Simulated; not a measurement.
# SiN2 (triplet): SPW92, PBE, r2SCAN, B97M-V, PBE0, B3LYP over vertical spin and charge gaps and displaced geometries, cc-pVDZ

Aim: run SiN2 (triplet) with these functionals over vertical spin and charge gaps and displaced geometries, and hold them against the top wave-function level at the same points.

Method: cc-pVDZ, all electrons in the functionals; program: unnamed code, Gaussian basis.

Plan: SPW92, PBE, r2SCAN, B97M-V, PBE0, B3LYP, at charge 0, triplet; charge 0, singlet; charge 0, quintet; charge 1, doublet; charge 1, quartet; displaced geometry v1; displaced geometry v2 (not every functional at every point).

28 further runs of the same task are left out: 9 for a known fault of the program, 6 that didn't finish, 13 set aside as unsound or not needed.

## Step 1: The geometry

The geometry is a PBE0/def2-TZVP stationary point (not a proven minimum).

3 atoms, charge 0, spin multiplicity 3.

Atoms are counted from 1 here; the program's logs count them from 0.

Bond lengths: N1–N2 1.137 Å, N2–Si3 1.741 Å. Angles: N1–N2–Si3 180.0°.

No dispersion term is added; B97M-V holds VV10 nonlocal correlation. B3LYP takes the VWN-RPA correlation.

The geometry shown and the zero of energy belong to the point charge 0, triplet. The yardstick, UCCSD(T), and other wave-function levels (R restricted, U unrestricted, valence and pair active spaces) come from earlier runs.

## Step 2: SPW92, charge 0, triplet

Contents of in.yaml:

```yaml
crystal:
  periodic: [false, false, false]
  atoms:
    - {symbol: N, position_ang: [0.000000, 0.000000, -1.338000]}
    - {symbol: N, position_ang: [0.000000, 0.000000, -0.201300]}
    - {symbol: Si, position_ang: [0.000000, 0.000000, 1.539300]}
basis:
  gaussian: {orbitals: cc-pVDZ}
magnetization: {spin_polarized: true, initial_magnetization: 2}
hamiltonian: {xc: {name: SPW92}}
```

Run with:

```sh
$ dft run in.yaml --threads 1 --pin off --events-out ev --progress --plain --max-ram 2393MiB
```

Standard output, shortened:

```text
Functional definition: SPW92
  name "SPW92"
  cite "Dirac, Proc. Camb. Phil. Soc. 26, 376 (1930) doi:10.1017/S0305004100016108"
  cite "Slater, Phys. Rev. 81, 385 (1951) doi:10.1103/PhysRev.81.385"
  cite "Perdew & Wang, Phys. Rev. B 45, 13244 (1992) doi:10.1103/PhysRevB.45.13244"
[...]
461 factors; integrals over basis functions are off by at most 5.8e-4 eV
[...]
mean field -10800.16794994 eV, -396.8988515434 hartree, gradient 6.9e-5 eV, S^2 2.006490; 0 other end points of the search recorded, 0 dependent functions left out
reference -10800.16796967 eV, -396.8988522687 hartree; 15, 13 occupied and 31, 33 virtual orbitals, 461 factors
Total energy: -10800.16796967 eV, -396.8988522687 hartree
```

Run time: 0.33 s. Hardware: 1 thread of Intel Xeon 6975P-C, shared host.

From the report: ⟨S²⟩ of the determinant 2.006 (pure triplet: 2.00).

## Step 3: SPW92, charge 1, quartet

Edit in.yaml of step 2 so:

```diff
@@ -8,3 +8,4 @@
   gaussian: {orbitals: cc-pVDZ}
-magnetization: {spin_polarized: true, initial_magnetization: 2}
+total_charge: 1
+magnetization: {spin_polarized: true, initial_magnetization: 3}
 hamiltonian: {xc: {name: SPW92}}
```

Same command.

Standard output, shortened:

```text
Functional definition: SPW92
  name "SPW92"
  cite "Dirac, Proc. Camb. Phil. Soc. 26, 376 (1930) doi:10.1017/S0305004100016108"
  cite "Slater, Phys. Rev. 81, 385 (1951) doi:10.1103/PhysRev.81.385"
  cite "Perdew & Wang, Phys. Rev. B 45, 13244 (1992) doi:10.1103/PhysRevB.45.13244"
[...]
461 factors; integrals over basis functions are off by at most 5.8e-4 eV
[...]
mean field -10788.76926480 eV, -396.4799575910 hartree, gradient 1.2e-5 eV, S^2 3.755038; 0 other end points of the search recorded, 0 dependent functions left out
reference -10788.76928418 eV, -396.4799583032 hartree; 15, 12 occupied and 31, 34 virtual orbitals, 461 factors
Total energy: -10788.76928418 eV, -396.4799583032 hartree
```

Wall time 0.3 s (1 thread of Intel Xeon 6975P-C, shared host).

From the report: ⟨S²⟩ of the determinant 3.755 (pure quartet: 3.75).

From charge 0, triplet: +262.9 kcal/mol.

## Step 4: SPW92, displaced geometry v1

Contents of in.yaml:

```yaml
crystal:
  periodic: [false, false, false]
  atoms:
    - {symbol: N, position_ang: [-0.015433, -0.009008, -1.316360]}
    - {symbol: N, position_ang: [-0.016266, -0.025151, -0.190813]}
    - {symbol: Si, position_ang: [0.031698, 0.034159, 1.507173]}
basis:
  gaussian: {orbitals: cc-pVDZ}
magnetization: {spin_polarized: true, initial_magnetization: 2}
hamiltonian: {xc: {name: SPW92}}
```

Launched as before.

Standard output, shortened:

```text
Functional definition: SPW92
  name "SPW92"
  cite "Dirac, Proc. Camb. Phil. Soc. 26, 376 (1930) doi:10.1017/S0305004100016108"
  cite "Slater, Phys. Rev. 81, 385 (1951) doi:10.1103/PhysRev.81.385"
  cite "Perdew & Wang, Phys. Rev. B 45, 13244 (1992) doi:10.1103/PhysRevB.45.13244"
[...]
461 factors; integrals over basis functions are off by at most 5.2e-4 eV
[...]
mean field -10800.08126806 eV, -396.8956660431 hartree, gradient 2.9e-5 eV, S^2 2.006437; 0 other end points of the search recorded, 0 dependent functions left out
reference -10800.08128801 eV, -396.8956667763 hartree; 15, 13 occupied and 31, 33 virtual orbitals, 461 factors
Total energy: -10800.08128801 eV, -396.8956667763 hartree
```

It took 0.33 s on 1 thread of Intel Xeon 6975P-C, shared host.

From the report: ⟨S²⟩ of the determinant 2.006 (pure triplet: 2.00).

From charge 0, triplet: +2.0 kcal/mol.

## Step 5: PBE, charge 0, triplet

Contents of in.yaml:

```yaml
crystal:
  periodic: [false, false, false]
  atoms:
    - {symbol: N, position_ang: [0.000000, 0.000000, -1.338000]}
    - {symbol: N, position_ang: [0.000000, 0.000000, -0.201300]}
    - {symbol: Si, position_ang: [0.000000, 0.000000, 1.539300]}
basis:
  gaussian: {orbitals: cc-pVDZ}
magnetization: {spin_polarized: true, initial_magnetization: 2}
hamiltonian: {xc: {name: PBE}}
output: {orbitals: {seedname: orbitals}}
```

Same command.

Standard output, shortened:

```text
Functional definition: PBE
  name "PBE"
  cite "Perdew, Burke & Ernzerhof, Phys. Rev. Lett. 77, 3865 (1996) doi:10.1103/PhysRevLett.77.3865"
  parent pbe
[...]
461 factors; integrals over basis functions are off by at most 5.8e-4 eV
[...]
mean field -10848.46991106 eV, -398.6739158744 hartree, gradient 1.7e-5 eV, S^2 2.013500; 0 other end points of the search recorded, 0 dependent functions left out
reference -10848.46993464 eV, -398.6739167409 hartree; 15, 13 occupied and 31, 33 virtual orbitals, 461 factors
Total energy: -10848.46993464 eV, -398.6739167409 hartree
```

Run time: 0.54 s. Hardware: 1 thread of Intel Xeon 6975P-C, shared host.

From the report: ⟨S²⟩ of the determinant 2.014 (pure triplet: 2.00).

## Step 6: PBE, charge 0, singlet

Edit in.yaml of step 5 so:

```diff
@@ -8,3 +8,3 @@
   gaussian: {orbitals: cc-pVDZ}
-magnetization: {spin_polarized: true, initial_magnetization: 2}
+magnetization: {spin_polarized: true, initial_magnetization: 0}
 hamiltonian: {xc: {name: PBE}}
```

Same command.

Standard output, shortened:

```text
Functional definition: PBE
  name "PBE"
  cite "Perdew, Burke & Ernzerhof, Phys. Rev. Lett. 77, 3865 (1996) doi:10.1103/PhysRevLett.77.3865"
  parent pbe
[...]
461 factors; integrals over basis functions are off by at most 5.8e-4 eV
[...]
mean field -10848.22946370 eV, -398.6650795971 hartree, gradient 7.1e-5 eV, S^2 1.008017; 8 other end points of the search recorded, 0 dependent functions left out
reference -10848.22948576 eV, -398.6650804077 hartree; 14, 14 occupied and 32, 32 virtual orbitals, 461 factors
Total energy: -10848.22948576 eV, -398.6650804077 hartree
```

Run time: 2.6 s. Hardware: 1 thread of Intel Xeon 6975P-C, shared host.

From the report: ⟨S²⟩ of the determinant 1.008 (pure singlet: 0.00). The determinant is far from a pure spin state, so its energy mixes those of several spin states (harmless only where they are near-degenerate, as at dissociation).

From charge 0, triplet: +5.5 kcal/mol.

## Step 7: PBE, charge 0, quintet

Edit in.yaml of step 6 so:

```diff
@@ -8,3 +8,3 @@
   gaussian: {orbitals: cc-pVDZ}
-magnetization: {spin_polarized: true, initial_magnetization: 0}
+magnetization: {spin_polarized: true, initial_magnetization: 4}
 hamiltonian: {xc: {name: PBE}}
```

Same command.

Standard output, shortened:

```text
Functional definition: PBE
  name "PBE"
  cite "Perdew, Burke & Ernzerhof, Phys. Rev. Lett. 77, 3865 (1996) doi:10.1103/PhysRevLett.77.3865"
  parent pbe
[...]
461 factors; integrals over basis functions are off by at most 5.8e-4 eV
[...]
mean field -10842.76974577 eV, -398.4644386637 hartree, gradient 3.8e-5 eV, S^2 6.004185; 8 other end points of the search recorded, 0 dependent functions left out
reference -10842.76977041 eV, -398.4644395691 hartree; 16, 12 occupied and 30, 34 virtual orbitals, 461 factors
Total energy: -10842.76977041 eV, -398.4644395691 hartree
```

It took 2.4 s on 1 thread of Intel Xeon 6975P-C, shared host.

From the report: ⟨S²⟩ of the determinant 6.004 (pure quintet: 6.00).

From charge 0, triplet: +131.4 kcal/mol.

## Step 8: PBE, charge 1, doublet

Edit in.yaml of step 7 so:

```diff
@@ -8,3 +8,4 @@
   gaussian: {orbitals: cc-pVDZ}
-magnetization: {spin_polarized: true, initial_magnetization: 4}
+total_charge: 1
+magnetization: {spin_polarized: true, initial_magnetization: 1}
 hamiltonian: {xc: {name: PBE}}
```

Launched as before.

Standard output, shortened:

```text
Functional definition: PBE
  name "PBE"
  cite "Perdew, Burke & Ernzerhof, Phys. Rev. Lett. 77, 3865 (1996) doi:10.1103/PhysRevLett.77.3865"
  parent pbe
[...]
461 factors; integrals over basis functions are off by at most 5.8e-4 eV
[...]
mean field -10840.02832622 eV, -398.3636933534 hartree, gradient 5.5e-5 eV, S^2 0.756092; 3 other end points of the search recorded, 0 dependent functions left out
reference -10840.02834824 eV, -398.3636941626 hartree; 14, 13 occupied and 32, 33 virtual orbitals, 461 factors
Total energy: -10840.02834824 eV, -398.3636941626 hartree
```

Run time: 1.3 s. Hardware: 1 thread of Intel Xeon 6975P-C, shared host.

From the report: ⟨S²⟩ of the determinant 0.756 (pure doublet: 0.75).

From charge 0, triplet: +194.7 kcal/mol.

## Step 9: PBE, charge 1, quartet

Edit in.yaml of step 8 so:

```diff
@@ -9,3 +9,3 @@
 total_charge: 1
-magnetization: {spin_polarized: true, initial_magnetization: 1}
+magnetization: {spin_polarized: true, initial_magnetization: 3}
 hamiltonian: {xc: {name: PBE}}
```

Same command.

Standard output, shortened:

```text
Functional definition: PBE
  name "PBE"
  cite "Perdew, Burke & Ernzerhof, Phys. Rev. Lett. 77, 3865 (1996) doi:10.1103/PhysRevLett.77.3865"
  parent pbe
[...]
461 factors; integrals over basis functions are off by at most 5.8e-4 eV
[...]
mean field -10837.30884311 eV, -398.2637541926 hartree, gradient 2.5e-5 eV, S^2 3.757850; 0 other end points of the search recorded, 0 dependent functions left out
reference -10837.30886786 eV, -398.2637551020 hartree; 15, 12 occupied and 31, 34 virtual orbitals, 461 factors
Total energy: -10837.30886786 eV, -398.2637551020 hartree
```

Run time: 0.54 s. Hardware: 1 thread of Intel Xeon 6975P-C, shared host.

From the report: ⟨S²⟩ of the determinant 3.758 (pure quartet: 3.75).

From charge 0, triplet: +257.4 kcal/mol.

## Step 10: PBE, displaced geometry v1

Contents of in.yaml:

```yaml
crystal:
  periodic: [false, false, false]
  atoms:
    - {symbol: N, position_ang: [-0.015433, -0.009008, -1.316360]}
    - {symbol: N, position_ang: [-0.016266, -0.025151, -0.190813]}
    - {symbol: Si, position_ang: [0.031698, 0.034159, 1.507173]}
basis:
  gaussian: {orbitals: cc-pVDZ}
magnetization: {spin_polarized: true, initial_magnetization: 2}
hamiltonian: {xc: {name: PBE}}
output: {orbitals: {seedname: orbitals}}
```

The command is unchanged.

Standard output, shortened:

```text
Functional definition: PBE
  name "PBE"
  cite "Perdew, Burke & Ernzerhof, Phys. Rev. Lett. 77, 3865 (1996) doi:10.1103/PhysRevLett.77.3865"
  parent pbe
[...]
461 factors; integrals over basis functions are off by at most 5.2e-4 eV
[...]
mean field -10848.35485795 eV, -398.6696877507 hartree, gradient 7.0e-5 eV, S^2 2.013417; 0 other end points of the search recorded, 0 dependent functions left out
reference -10848.35488175 eV, -398.6696886251 hartree; 15, 13 occupied and 31, 33 virtual orbitals, 461 factors
Total energy: -10848.35488175 eV, -398.6696886251 hartree
```

Wall time 0.54 s (1 thread of Intel Xeon 6975P-C, shared host).

From the report: ⟨S²⟩ of the determinant 2.013 (pure triplet: 2.00).

From charge 0, triplet: +2.7 kcal/mol.

## Step 11: PBE, displaced geometry v2

Contents of in.yaml:

```yaml
crystal:
  periodic: [false, false, false]
  atoms:
    - {symbol: N, position_ang: [0.084376, 0.005225, -1.343002]}
    - {symbol: N, position_ang: [-0.080498, 0.013599, -0.194709]}
    - {symbol: Si, position_ang: [-0.003878, -0.018825, 1.537711]}
basis:
  gaussian: {orbitals: cc-pVDZ}
magnetization: {spin_polarized: true, initial_magnetization: 2}
hamiltonian: {xc: {name: PBE}}
output: {orbitals: {seedname: orbitals}}
```

The command is unchanged.

Standard output, shortened:

```text
Functional definition: PBE
  name "PBE"
  cite "Perdew, Burke & Ernzerhof, Phys. Rev. Lett. 77, 3865 (1996) doi:10.1103/PhysRevLett.77.3865"
  parent pbe
[...]
461 factors; integrals over basis functions are off by at most 6.6e-4 eV
[...]
mean field -10848.46760196 eV, -398.6738310164 hartree, gradient 1.1e-5 eV, S^2 2.014894; 0 other end points of the search recorded, 0 dependent functions left out
reference -10848.46762535 eV, -398.6738318760 hartree; 15, 13 occupied and 31, 33 virtual orbitals, 461 factors
Total energy: -10848.46762535 eV, -398.6738318760 hartree
```

It took 0.6 s on 1 thread of Intel Xeon 6975P-C, shared host.

From the report: ⟨S²⟩ of the determinant 2.015 (pure triplet: 2.00).

From charge 0, triplet: +0.1 kcal/mol.

## Step 12: r2SCAN, charge 0, triplet

Contents of in.yaml:

```yaml
crystal:
  periodic: [false, false, false]
  atoms:
    - {symbol: N, position_ang: [0.000000, 0.000000, -1.338000]}
    - {symbol: N, position_ang: [0.000000, 0.000000, -0.201300]}
    - {symbol: Si, position_ang: [0.000000, 0.000000, 1.539300]}
basis:
  gaussian: {orbitals: cc-pVDZ}
magnetization: {spin_polarized: true, initial_magnetization: 2}
hamiltonian: {xc: {name: r2SCAN}}
```

Launched as before.

Standard output, shortened:

```text
Functional definition: r2SCAN
  name "r2SCAN"
  cite "Furness, Kaplan, Ning, Perdew & Sun, J. Phys. Chem. Lett. 11, 8208 (2020) doi:10.1021/acs.jpclett.0c02405"
  cite "Furness, Kaplan, Ning, Perdew & Sun, J. Phys. Chem. Lett. 11, 9248 (2020) doi:10.1021/acs.jpclett.0c03077"
  parent r2scan
[...]
461 factors; integrals over basis functions are off by at most 5.8e-4 eV
[...]
mean field -10853.34767318 eV, -398.8531703260 hartree, gradient 2.6e-5 eV, S^2 2.032726; 0 other end points of the search recorded, 0 dependent functions left out
reference -10853.34768051 eV, -398.8531705954 hartree; 15, 13 occupied and 31, 33 virtual orbitals, 461 factors
Total energy: -10853.34768051 eV, -398.8531705954 hartree
```

Run time: 1.2 s. Hardware: 1 thread of Intel Xeon 6975P-C, shared host.

From the report: ⟨S²⟩ of the determinant 2.033 (pure triplet: 2.00).

## Step 13: r2SCAN, charge 0, singlet

Edit in.yaml of step 12 so:

```diff
@@ -8,3 +8,4 @@
   gaussian: {orbitals: cc-pVDZ}
-magnetization: {spin_polarized: true, initial_magnetization: 2}
+magnetization: {spin_polarized: true, initial_magnetization: 0}
 hamiltonian: {xc: {name: r2SCAN}}
+output: {forces: true}
```

Same command.

Standard output:

```text
Functional definition: r2SCAN
  name "r2SCAN"
  cite "Furness, Kaplan, Ning, Perdew & Sun, J. Phys. Chem. Lett. 11, 8208 (2020) doi:10.1021/acs.jpclett.0c02405"
  cite "Furness, Kaplan, Ning, Perdew & Sun, J. Phys. Chem. Lett. 11, 9248 (2020) doi:10.1021/acs.jpclett.0c03077"
  parent r2scan
  parameter k0 = 0.174
  parameter k1 = 0.065
  parameter a1 = 4.9479
  exchange = r2scan_x(k0 = k0, k1 = k1, a1 = a1)
  correlation = r2scan_c
461 factors; integrals over basis functions are off by at most 5.8e-4 eV
mean field evaluation 1: about -10846.5829 eV, gradient 3.1e1 eV
mean field evaluation 2: about -10789.2797 eV, gradient 9.5e1 eV
mean field evaluation 4: about -10851.7345 eV, gradient 1.1e1 eV
mean field evaluation 8: about -10852.2257 eV, gradient 1.5e0 eV
mean field evaluation 16: about -10853.1143 eV, gradient 1.9e-5 eV
mean field evaluation 32: about -10853.1144 eV, gradient 8.0e-5 eV
mean field evaluation 64: about -10852.2421 eV, gradient 6.8e-5 eV
mean field -10853.11435193 eV, -398.8445959282 hartree, gradient 8.6e-5 eV, S^2 1.018364; 7 other end points of the search recorded, 0 dependent functions left out
the calculation of the forces begins
reference -10853.11435903 eV, -398.8445961893 hartree; 14, 14 occupied and 32, 32 virtual orbitals, 461 factors
Total energy: -10853.11435903 eV, -398.8445961893 hartree
Atom 0 at     0.000000     0.000000    -1.338000 Å, force     0.000000    -0.000000    -1.981095 eV/Å
Atom 1 at     0.000000     0.000000    -0.201300 Å, force    -0.000000     0.000000     1.113394 eV/Å
Atom 2 at     0.000000     0.000000     1.539300 Å, force     0.000000     0.000000     0.867701 eV/Å
Dipole moment:    -0.000000    -0.000000     0.089465 e Å
```

Run time: 5 s. Hardware: 1 thread of Intel Xeon 6975P-C, shared host.

From the report: ⟨S²⟩ of the determinant 1.018 (pure singlet: 0.00). The determinant is far from a pure spin state, so its energy mixes those of several spin states (harmless only where they are near-degenerate, as at dissociation).

From charge 0, triplet: +5.4 kcal/mol.

## Step 14: r2SCAN, charge 0, quintet

Edit in.yaml of step 13 so:

```diff
@@ -8,3 +8,3 @@
   gaussian: {orbitals: cc-pVDZ}
-magnetization: {spin_polarized: true, initial_magnetization: 0}
+magnetization: {spin_polarized: true, initial_magnetization: 4}
 hamiltonian: {xc: {name: r2SCAN}}
```

Same command.

Standard output:

```text
Functional definition: r2SCAN
  name "r2SCAN"
  cite "Furness, Kaplan, Ning, Perdew & Sun, J. Phys. Chem. Lett. 11, 8208 (2020) doi:10.1021/acs.jpclett.0c02405"
  cite "Furness, Kaplan, Ning, Perdew & Sun, J. Phys. Chem. Lett. 11, 9248 (2020) doi:10.1021/acs.jpclett.0c03077"
  parent r2scan
  parameter k0 = 0.174
  parameter k1 = 0.065
  parameter a1 = 4.9479
  exchange = r2scan_x(k0 = k0, k1 = k1, a1 = a1)
  correlation = r2scan_c
461 factors; integrals over basis functions are off by at most 5.8e-4 eV
mean field evaluation 1: about -10837.6814 eV, gradient 3.9e1 eV
mean field evaluation 2: about -10709.0628 eV, gradient 1.2e2 eV
mean field evaluation 4: about -10843.5304 eV, gradient 3.0e1 eV
mean field evaluation 8: about -10847.9512 eV, gradient 3.2e-1 eV
mean field evaluation 16: about -10847.9518 eV, gradient 3.1e-5 eV
mean field evaluation 32: about -10847.9518 eV, gradient 9.9e-6 eV
mean field -10847.95184441 eV, -398.6548772763 hartree, gradient 3.1e-5 eV, S^2 6.009823; 4 other end points of the search recorded, 0 dependent functions left out
the calculation of the forces begins
reference -10847.95185228 eV, -398.6548775653 hartree; 16, 12 occupied and 30, 34 virtual orbitals, 461 factors
Total energy: -10847.95185228 eV, -398.6548775653 hartree
Atom 0 at     0.000000     0.000000    -1.338000 Å, force     0.000000    -0.000000    -7.661912 eV/Å
Atom 1 at     0.000000     0.000000    -0.201300 Å, force    -0.000000     0.000000     7.994563 eV/Å
Atom 2 at     0.000000     0.000000     1.539300 Å, force     0.000000    -0.000000    -0.332651 eV/Å
Dipole moment:    -0.000000    -0.000000     0.677208 e Å
```

Run time: 3 s. Hardware: 1 thread of Intel Xeon 6975P-C, shared host.

From the report: ⟨S²⟩ of the determinant 6.010 (pure quintet: 6.00).

From charge 0, triplet: +124.4 kcal/mol.

## Step 15: r2SCAN, charge 1, doublet

Edit in.yaml of step 14 so:

```diff
@@ -8,3 +8,4 @@
   gaussian: {orbitals: cc-pVDZ}
-magnetization: {spin_polarized: true, initial_magnetization: 4}
+total_charge: 1
+magnetization: {spin_polarized: true, initial_magnetization: 1}
 hamiltonian: {xc: {name: r2SCAN}}
```

Same command.

Standard output:

```text
Functional definition: r2SCAN
  name "r2SCAN"
  cite "Furness, Kaplan, Ning, Perdew & Sun, J. Phys. Chem. Lett. 11, 8208 (2020) doi:10.1021/acs.jpclett.0c02405"
  cite "Furness, Kaplan, Ning, Perdew & Sun, J. Phys. Chem. Lett. 11, 9248 (2020) doi:10.1021/acs.jpclett.0c03077"
  parent r2scan
  parameter k0 = 0.174
  parameter k1 = 0.065
  parameter a1 = 4.9479
  exchange = r2scan_x(k0 = k0, k1 = k1, a1 = a1)
  correlation = r2scan_c
461 factors; integrals over basis functions are off by at most 5.8e-4 eV
mean field evaluation 1: about -10776.3406 eV, gradient 8.7e1 eV
mean field evaluation 2: about -10225.0018 eV, gradient 2.2e2 eV
mean field evaluation 4: about -10843.0534 eV, gradient 1.9e1 eV
mean field evaluation 8: about -10844.7281 eV, gradient 1.8e-1 eV
mean field evaluation 16: about -10844.7292 eV, gradient 4.6e-4 eV
mean field evaluation 32: about -10844.5765 eV, gradient 3.6e0 eV
mean field -10844.72915283 eV, -398.5364455451 hartree, gradient 2.5e-5 eV, S^2 0.764070; 4 other end points of the search recorded, 0 dependent functions left out
the calculation of the forces begins
reference -10844.72916062 eV, -398.5364458314 hartree; 14, 13 occupied and 32, 33 virtual orbitals, 461 factors
Total energy: -10844.72916062 eV, -398.5364458314 hartree
Atom 0 at     0.000000     0.000000    -1.338000 Å, force    -0.000000    -0.000000    -0.016893 eV/Å
Atom 1 at     0.000000     0.000000    -0.201300 Å, force    -0.000000     0.000000    -2.244177 eV/Å
Atom 2 at     0.000000     0.000000     1.539300 Å, force     0.000000     0.000000     2.261070 eV/Å
Dipole moment:    -0.000000    -0.000000     0.453668 e Å
```

Wall time 3 s (1 thread of Intel Xeon 6975P-C, shared host).

From the report: ⟨S²⟩ of the determinant 0.764 (pure doublet: 0.75).

From charge 0, triplet: +198.7 kcal/mol.

## Step 16: r2SCAN, charge 1, quartet

Edit in.yaml of step 15 so:

```diff
@@ -9,4 +9,3 @@
 total_charge: 1
-magnetization: {spin_polarized: true, initial_magnetization: 1}
+magnetization: {spin_polarized: true, initial_magnetization: 3}
 hamiltonian: {xc: {name: r2SCAN}}
-output: {forces: true}
```

The command is unchanged.

Standard output, shortened:

```text
Functional definition: r2SCAN
  name "r2SCAN"
  cite "Furness, Kaplan, Ning, Perdew & Sun, J. Phys. Chem. Lett. 11, 8208 (2020) doi:10.1021/acs.jpclett.0c02405"
  cite "Furness, Kaplan, Ning, Perdew & Sun, J. Phys. Chem. Lett. 11, 9248 (2020) doi:10.1021/acs.jpclett.0c03077"
  parent r2scan
[...]
461 factors; integrals over basis functions are off by at most 5.8e-4 eV
[...]
mean field -10842.37677258 eV, -398.4499971653 hartree, gradient 3.4e-6 eV, S^2 3.769907; 0 other end points of the search recorded, 0 dependent functions left out
reference -10842.37678094 eV, -398.4499974726 hartree; 15, 12 occupied and 31, 34 virtual orbitals, 461 factors
Total energy: -10842.37678094 eV, -398.4499974726 hartree
```

Wall time 1.2 s (1 thread of Intel Xeon 6975P-C, shared host).

From the report: ⟨S²⟩ of the determinant 3.770 (pure quartet: 3.75).

From charge 0, triplet: +253.0 kcal/mol.

[end of part 1 of 3]
